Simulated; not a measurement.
# HClF (doublet): inputs that go wrong at distance Cl1–H2 along a hydrogen transfer = 1.356 Å

1 input is run for HClF (doublet) as typed; the log has to tell whether the result can be used and what must change.

Program: an electronic-structure code, Gaussian basis. Level of theory: the settings change from run to run. These are calculated values, not measurements.

**1. What is computed**

The geometry derives from fragments relaxed apart (PBE0/def2-TZVP) and kept rigid, so it is no stationary point. A hydrogen atom is moved between rigid fragments.

3 atoms, charge 0, spin multiplicity 2.

Atoms are counted from 1 here; the program's logs count them from 0.

Bond lengths: Cl1–H2 1.356 Å, H2–F3 1.093 Å. Angles: Cl1–H2–F3 180.0°.

Coordinates:

```csv
atom,x (Å),y (Å),z (Å)
Cl1,0.0000,0.0000,-1.2683
H2,0.0000,0.0000,0.0877
F3,0.0000,0.0000,1.1807
```

**2. Try 1**

Contents of in.yaml:

```yaml
crystal:
  periodic: [false, false, false]
  atoms:
    - {symbol: Cl, position_ang: [0.000000, 0.000000, -1.268333]}
    - {symbol: H, position_ang: [0.000000, 0.000000, 0.087667]}
    - {symbol: F, position_ang: [0.000000, 0.000000, 1.180667]}
basis:
  gaussian: {orbitals: "6-31G*"}
magnetization: {spin_polarized: false, initial_magnetization: 1}
correlation: {active_space: {window: {electrons: 7, orbitals: 2}}}
```

On the command line:

```console
> dft run in.yaml --threads 1 --pin off --events-out ev --progress --plain --max-ram 2393MiB
```

The log of the run:

```text
Functional definition: HF
  name "HF"
  cite "Fock, Z. Phys. 61, 126 (1930) doi:10.1007/BF01340294"
  parent pbe
  exchange = exact_x
  correlation = 0
321 factors; integrals over basis functions are off by at most 6.9e-4 eV
mean field evaluation 1: about -15218.9361 eV, gradient 3.2e1 eV
mean field evaluation 2: about -15218.9401 eV, gradient 3.2e1 eV
mean field evaluation 4: about -15220.1750 eV, gradient 1.8e1 eV
mean field evaluation 8: about -15220.8831 eV, gradient 4.1e-1 eV
mean field evaluation 16: about -15220.0556 eV, gradient 1.0e1 eV
mean field evaluation 32: about -15220.4687 eV, gradient 1.3e-6 eV
mean field evaluation 64: about -15220.4687 eV, gradient 6.3e-4 eV
mean field evaluation 96: about -15220.4481 eV, gradient 2.3e0 eV
mean field -15220.94405685 eV, -559.3593769627 hartree, gradient 2.4e-6 eV, S^2 0.750000; 11 other end points of the search recorded, 0 dependent functions left out
reference -15220.94405685 eV, -559.3593769627 hartree; 14, 13 occupied and 22, 23 virtual orbitals, 321 factors
Error: 7 electrons in 2 orbitals form no window around the highest filled level of the reference
```

Run time: 0.79 s. Hardware: 1 thread of Arm Neoverse V1, shared host.

What is wrong: The run stopped with an error. The active window can't be built from these electrons and orbitals. Fix: choose counts that fit the spin, the electrons and the basis.

**3. Summary**

```csv
try,level,ended,cause,time
1,"CASSCF(7,2)/6-31G*",stopped by an error,the active window can't be built from these electrons and orbitals,0.79 s
```

1 stopped by an error.
